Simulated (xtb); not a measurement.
xtb input (GFN1-xTB):

```bash
xtb mol.xyz --gfn 1 --sp --chrg 1 --uhf 1
```
mol.xyz:
```
3

S     -0.00000000    -0.00000000    -1.55168481
C      0.00000000     0.00000000     0.00000000
S      0.00000000     0.00000000     1.55168481
```

Output:

```
-----------------------------------------------------------
     |                   =====================                   |
     |                           x T B                           |
     |                   =====================                   |
     |                         S. Grimme                         |
     |          Mulliken Center for Theoretical Chemistry        |
     |                    University of Bonn                     |
      -----------------------------------------------------------

   xtb is free software: you can redistribute it and/or modify it under
   the terms of the GNU Lesser General Public License as published by
   the Free Software Foundation, either version 3 of the License, or
   (at your option) any later version.

   xtb is distributed in the hope that it will be useful,
   but WITHOUT ANY WARRANTY; without even the implied warranty of
   MERCHANTABILITY or FITNESS FOR A PARTICULAR PURPOSE.  See the
   GNU Lesser General Public License for more details.

   Cite this work as:
   * C. Bannwarth, E. Caldeweyher, S. Ehlert, A. Hansen, P. Pracht,
     J. Seibert, S. Spicher, S. Grimme, WIREs Comput. Mol. Sci., 2020, 11,
     e01493. DOI: 10.1002/wcms.1493

   for GFN2-xTB:
   * C. Bannwarth, S. Ehlert and S. Grimme., J. Chem. Theory Comput., 2019,
     15, 1652-1671. DOI: 10.1021/acs.jctc.8b01176
   for GFN1-xTB:
   * S. Grimme, C. Bannwarth, P. Shushkov, J. Chem. Theory Comput., 2017,
     13, 1989-2009. DOI: 10.1021/acs.jctc.7b00118
   for GFN0-xTB:
   * P. Pracht, E. Caldeweyher, S. Ehlert, S. Grimme, ChemRxiv, 2019, preprint.
     DOI: 10.26434/chemrxiv.8326202.v1
   for GFN-FF:
   * S. Spicher and S. Grimme, Angew. Chem. Int. Ed., 2020, 59, 15665-15673.
     DOI: 10.1002/anie.202004239

   for ALPB and GBSA implicit solvation:
   * S. Ehlert, M. Stahn, S. Spicher, S. Grimme, J. Chem. Theory Comput.,
     2021, 17, 4250-4261. DOI: 10.1021/acs.jctc.1c00471

   for ddCOSMO and CPCM-X implicit solvation:
   * M. Stahn, S. Ehlert, S. Grimme, J. Phys. Chem. A,
     2023, XX, XXXX-XXXX. DOI: 10.1021/acs.jpca.3c04382

   for DFT-D4:
   * E. Caldeweyher, C. Bannwarth and S. Grimme, J. Chem. Phys., 2017,
     147, 034112. DOI: 10.1063/1.4993215
   * E. Caldeweyher, S. Ehlert, A. Hansen, H. Neugebauer, S. Spicher,
     C. Bannwarth and S. Grimme, J. Chem. Phys., 2019, 150, 154122.
     DOI: 10.1063/1.5090222
   * E. Caldeweyher, J.-M. Mewes, S. Ehlert and S. Grimme, Phys. Chem. Chem. Phys.
     2020, 22, 8499-8512. DOI: 10.1039/D0CP00502A

   for sTDA-xTB:
   * S. Grimme and C. Bannwarth, J. Chem. Phys., 2016, 145, 054103.
     DOI: 10.1063/1.4959605

   in the mass-spec context:
   * V. Asgeirsson, C. Bauer and S. Grimme, Chem. Sci., 2017, 8, 4879.
     DOI: 10.1039/c7sc00601b
   * J. Koopman and S. Grimme, ACS Omega 2019, 4, 12, 15120-15133.
     DOI: 10.1021/acsomega.9b02011

   for metadynamics refer to:
   * S. Grimme, J. Chem. Theory Comput., 2019, 155, 2847-2862
     DOI: 10.1021/acs.jctc.9b00143

   for SPH calculations refer to:
   * S. Spicher and S. Grimme, J. Chem. Theory Comput., 2021, 17, 1701-1714
     DOI: 10.1021/acs.jctc.0c01306

   for ONIOM refer to:
   * C. Plett, A. Katbashev, S. Ehlert, S. Grimme, M. Bursch,
     Phys. Chem. Chem. Phys., 2023, 25, 17860-17868. DOI: 10.1039/D3CP02178E

   for DIPRO refer to:
   * J. Kohn, N. Gildemeister, S. Grimme, D. Fazzi, A. Hansen,
     J. Chem. Phys., 2023, just accepted.

   for PTB refer to:
   * S. Grimme, M. Mueller, A. Hansen, J. Chem. Phys., 2023, 158, 124111.
     DOI: 10.1063/5.0137838

   with help from (in alphabetical order)
   P. Atkinson, C. Bannwarth, F. Bohle, G. Brandenburg, E. Caldeweyher
   M. Checinski, S. Dohm, S. Ehlert, S. Ehrlich, I. Gerasimov, C. Hölzer
   A. Katbashev, J. Kohn, J. Koopman, C. Lavigne, S. Lehtola, F. März, M. Müller,
   F. Musil, H. Neugebauer, J. Pisarek, C. Plett, P. Pracht, F. Pultar,
   J. Seibert, P. Shushkov, S. Spicher, M. Stahn, M. Steiner, T. Strunk,
   J. Stückrath, T. Rose, and J. Unsleber

   ID    Z sym.   atoms
    1   16 S      1, 3
    2    6 C      2

           -------------------------------------------------
          |                Calculation Setup                |
           -------------------------------------------------

           -------------------------------------------------
          |                 G F N 1 - x T B                 |
           -------------------------------------------------

        Reference                      10.1021/acs.jctc.7b00118
      * Hamiltonian:
        H0-scaling (s, p, d)           1.850000    2.250000    2.000000
        zeta-weighting                 0.000000
      * Dispersion:
        s8                             2.400000
        a1                             0.630000
        a2                             5.000000
        s9                             0.000000
      * Repulsion:
        kExp                           1.500000
        rExp                           1.000000
      * Coulomb:
        alpha                          2.000000
        third order                    atomic
        anisotropic                    false
      * Halogen bond correction:
        rad-scale                      1.300000
        damping                        0.440000

          ...................................................
          :                      SETUP                      :
          :.................................................:
          :  # basis functions                  24          :
          :  # atomic orbitals                  22          :
          :  # shells                            8          :
          :  # electrons                        15          :
          :  # halogen bonds                     0          :
          :  max. iterations                   250          :
          :  Hamiltonian                  GFN1-xTB          :
          :  restarted?                      false          :
          :  GBSA solvation                  false          :
          :  PC potential                    false          :
          :  electronic temp.          300.0000000     K    :
          :  accuracy                    1.0000000          :
          :  -> integral cutoff          0.2500000E+02      :
          :  -> integral neglect         0.1000000E-07      :
          :  -> SCF convergence          0.1000000E-05 Eh   :
          :  -> wf. convergence          0.2000000E-04 e    :
          :  Broyden damping             0.4000000          :
          :  net charge                          1          :
          :  unpaired electrons                  1          :
          ...................................................

 iter      E             dE          RMSdq      gap      omega  full diag
   1     -8.6723655 -0.867237E+01  0.764E+00    5.02       0.0  T
   2     -8.6138748  0.584907E-01  0.119E+01    2.75       1.0  T
   3     -8.9370851 -0.323210E+00  0.433E+00    3.58       1.0  T
   4     -8.9439428 -0.685772E-02  0.119E+00    3.66       1.0  T
   5     -8.9487566 -0.481375E-02  0.868E-03    3.80       6.6  T
   6     -8.9487562  0.341526E-06  0.970E-03    3.79       6.0  T
   7     -8.9487566 -0.398729E-06  0.234E-04    3.80     246.5  T
   8     -8.9487566 -0.191982E-09  0.761E-06    3.80    7585.5  T
   9     -8.9487566 -0.799361E-13  0.105E-06    3.80   55155.9  T

   *** convergence criteria satisfied after 9 iterations ***

         #    Occupation            Energy/Eh            Energy/eV
      -------------------------------------------------------------
         1        2.0000           -1.2548580             -34.1464
         2        2.0000           -1.2446057             -33.8674
         3        2.0000           -0.9595864             -26.1117
         4        2.0000           -0.8722881             -23.7362
         5        2.0000           -0.8626464             -23.4738
         6        2.0000           -0.8626464             -23.4738
         7        1.5000           -0.7791044             -21.2005
         8        1.5000           -0.7791044             -21.2005 (HOMO)
         9                         -0.6395996             -17.4044 (LUMO)
        10                         -0.6395996             -17.4044
        11                         -0.5316293             -14.4664
        12                         -0.4784962             -13.0205
        13                         -0.4200331             -11.4297
       ...                                ...                  ...
        22                          0.6434647              17.5096
      -------------------------------------------------------------
                  HL-Gap            0.1395048 Eh            3.7961 eV
             Fermi-level           -0.7442282 Eh          -20.2515 eV

 SCC (total)                   0 d,  0 h,  0 min,  0.007 sec
 SCC setup                      ...        0 min,  0.000 sec (  3.373%)
 Dispersion                     ...        0 min,  0.000 sec (  1.184%)
 classical contributions        ...        0 min,  0.000 sec (  0.761%)
 integral evaluation            ...        0 min,  0.002 sec ( 24.478%)
 iterations                     ...        0 min,  0.003 sec ( 37.470%)
 molecular gradient             ...        0 min,  0.002 sec ( 27.718%)
 printout                       ...        0 min,  0.000 sec (  4.655%)

         :::::::::::::::::::::::::::::::::::::::::::::::::::::
         ::                     SUMMARY                     ::
         :::::::::::::::::::::::::::::::::::::::::::::::::::::
         :: total energy              -8.859875989716 Eh    ::
         :: gradient norm              0.015258321248 Eh/a0 ::
         :: HOMO-LUMO gap              3.796119304469 eV    ::
         ::.................................................::
         :: SCC energy                -8.948756632258 Eh    ::
         :: -> electrostatic           0.180676398852 Eh    ::
         :: repulsion energy           0.089851674370 Eh    ::
         :: dispersion energy         -0.000971031829 Eh    ::
         :: halogen bond corr.         0.000000000000 Eh    ::
         :: add. restraining           0.000000000000 Eh    ::
         :: total charge               1.000000000000 e     ::
         :::::::::::::::::::::::::::::::::::::::::::::::::::::

           -------------------------------------------------
          |                Property Printout                |
           -------------------------------------------------

    * Orbital Energies and Occupations

         #    Occupation            Energy/Eh            Energy/eV
      -------------------------------------------------------------
         1        2.0000           -1.2548580             -34.1464
         2        2.0000           -1.2446057             -33.8674
         3        2.0000           -0.9595864             -26.1117
         4        2.0000           -0.8722881             -23.7362
         5        2.0000           -0.8626464             -23.4738
         6        2.0000           -0.8626464             -23.4738
         7        1.5000           -0.7791044             -21.2005
         8        1.5000           -0.7791044             -21.2005 (HOMO)
         9                         -0.6395996             -17.4044 (LUMO)
        10                         -0.6395996             -17.4044
        11                         -0.5316293             -14.4664
        12                         -0.4784962             -13.0205
        13                         -0.4200331             -11.4297
        14                         -0.4200331             -11.4297
        15                         -0.4191856             -11.4066
        16                         -0.4191856             -11.4066
        17                         -0.4160674             -11.3218
        18                         -0.4160674             -11.3218
Note: The following floating-point exceptions are signalling: IEEE_DENORMAL
normal termination of xtb
        19                         -0.2886752              -7.8553
       ...                                ...                  ...
        22                          0.6434647              17.5096
      -------------------------------------------------------------
                  HL-Gap            0.1395048 Eh            3.7961 eV
             Fermi-level           -0.7442282 Eh          -20.2515 eV

  Mulliken/CM5 charges         n(s)   n(p)   n(d)
     1S     0.29054  0.26908   1.920  3.782  0.008
     2C     0.41891  0.46183   1.086  2.495  0.000
     3S     0.29054  0.26908   1.920  3.782  0.008

Wiberg/Mayer (AO) data.
largest (>0.10) Wiberg bond orders for each atom

 ---------------------------------------------------------------------------
     #   Z sym  total        # sym  WBO       # sym  WBO       # sym  WBO
 ---------------------------------------------------------------------------
     1  16 S    2.195 --     2 C    1.953     3 S    0.243
     2   6 C    3.905 --     1 S    1.953     3 S    1.953
     3  16 S    2.195 --     2 C    1.953     1 S    0.243
 ---------------------------------------------------------------------------

Topologies differ in total number of bonds
Writing topology from bond orders to xtbtopo.mol

 dipole moment from electron density (au)
     X       Y       Z
  -0.0000  -0.0000  -0.0000  total (Debye):    0.000

           -------------------------------------------------
          | TOTAL ENERGY               -8.859875989716 Eh   |
          | GRADIENT NORM               0.015258321248 Eh/α |
          | HOMO-LUMO GAP               3.796119304469 eV   |
           -------------------------------------------------

------------------------------------------------------------------------
------------------------------------------------------------------------
 total:
 SCF:
```
